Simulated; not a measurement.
# P2 (diphosphorus): r2SCAN/def2-TZVPPD

Aim: the vertical ionisation energy of P2 (diphosphorus) at r2SCAN/def2-TZVPPD, from 2 runs. 

The calculation is run with an electronic-structure code.

16 further runs of the same task are left out: 16 set aside as unsound or not needed.

**Experimental background.**

From NIST CCCBDB, for the gas: vertical ionisation energy 10.62 eV.

The results are compared with them further down.

## (1) The molecule

P2: 2 atoms, total charge 0, spin state singlet. As SMILES, `P#P`. The bond length is the measured one.

Bond lengths: P1–P2 1.893 Å.

## (2) A single-point energy at r2SCAN/def2-TZVPPD

File job.yaml:

```yaml
crystal:
  periodic: [false, false, false]
  atoms:
    - {symbol: P, position_ang: [0.000000, 0.000000, 0.000000]}
    - {symbol: P, position_ang: [0.000000, 0.000000, 1.893400]}
basis:
  gaussian:
    orbitals: def2-TZVPPD.json
hamiltonian:
  xc: r2scan
accuracy: high
output: {orbitals: {seedname: orbitals}}
```

The basis set def2-TZVPPD is read from a file made from the Basis Set Exchange's data (not shown).

Launch:

```
$ dft run job.yaml --threads 1 --pin off --max-ram 3480MiB --events-out events.jsonl --progress --plain --runs-dir runs
```

Standard output:

```text
Warning: RAYON_NUM_THREADS=1 ignored (pool sized by the plan → 1); use --threads N
Functional definition: r2SCAN
  name "r2SCAN"
  parameter k0 = 0.174
  parameter k1 = 0.065
  parameter a1 = 4.9479
  exchange = r2scan_x(k0 = k0, k1 = k1, a1 = a1)
  correlation = r2scan_c
1257 factors; integrals over basis functions are off by at most 3.3e-9 eV
mean field evaluation 1: about -18574.8155 eV, gradient 2.1e1 eV
mean field evaluation 2: about -18574.6307 eV, gradient 2.4e1 eV
mean field evaluation 4: about -18576.0232 eV, gradient 7.3e-1 eV
mean field evaluation 8: about -18576.0226 eV, gradient 3.4e-3 eV
mean field evaluation 16: about -18576.0226 eV, gradient 1.5e-7 eV
mean field -18576.02261868 eV, -682.6562399560 hartree, gradient 1.2e-8 eV, S^2 0.000000; 0 other end points of the search recorded, 0 dependent functions left out
reference -18576.02261924 eV, -682.6562399767 hartree; 15, 15 occupied and 81, 81 virtual orbitals, 1257 factors
Total energy: -18576.02261924 eV, -682.6562399767 hartree
```

Wall time 3.6 s (1 thread of Intel Xeon Platinum 8488C (Sapphire Rapids), shared host); peak memory 0.21 GiB.

## (3) The doublet cation, same level

File in.yaml:

```yaml
basis:
  gaussian: {orbitals: def2-TZVPPD.json}
crystal:
  periodic: [false, false, false]
  atoms:
    - {symbol: P, position_ang: [0.000000, 0.000000, 0.000000]}
    - {symbol: P, position_ang: [0.000000, 0.000000, 1.893400]}
total_charge: 1
magnetization: {spin_polarized: true, initial_magnetization: 1}
hamiltonian: {xc: r2scan}
accuracy: high
output: {orbitals: {seedname: orbitals}}
```

The basis set def2-TZVPPD is read from a file made from the Basis Set Exchange's data (not shown).

Launch:

```
$ dft run in.yaml --threads 1 --pin off --max-ram 3480MiB --events-out events.jsonl --progress --plain --runs-dir runs
```

Standard output, cut to the lines that bear on the results:

```text
Warning: RAYON_NUM_THREADS=1 ignored (pool sized by the plan → 1); use --threads N
[... 2 set-up lines as earlier in the session ...]
[...]
1257 factors; integrals over basis functions are off by at most 3.3e-9 eV
[...]
mean field -18565.49906468 eV, -682.2695064796 hartree, gradient 1.2e-8 eV, S^2 0.756876; 7 other end points of the search recorded, 0 dependent functions left out
reference -18565.49906700 eV, -682.2695065650 hartree; 15, 14 occupied and 81, 82 virtual orbitals, 1257 factors
Total energy: -18565.49906700 eV, -682.2695065650 hartree
```

Wall time 62 s (1 thread of Intel Xeon Platinum 8488C (Sapphire Rapids), shared host); peak memory 0.3 GiB.

## (4) Summary of results

Level: r2SCAN/def2-TZVPPD.

| quantity | value |
| --- | --- |
| singlet P2: total energy | -682.65624 Eh |
| singlet P2: HOMO energy | -7.38 eV |
| singlet P2: LUMO energy | -3.33 eV |
| singlet P2: HOMO–LUMO gap | 4.05 eV |
| doublet cation: total energy | -682.26951 Eh |
| doublet cation: HOMO energy (highest over α and β) | -14.49 eV |
| doublet cation: LUMO energy (lowest over α and β) | -13.58 eV |
| doublet cation: ⟨S²⟩ | 0.757 |
| vertical ionisation energy (to the doublet cation) | 10.524 eV |

What this shows: The vertical ionisation energy comes to 10.52 eV (243 kcal/mol). −ε(HOMO) before ionisation, 7.38 eV, is 3.14 eV below this ionisation energy. The measured vertical value is 10.62 eV (NIST CCCBDB): this level is 0.10 eV (0.9 %) too low.
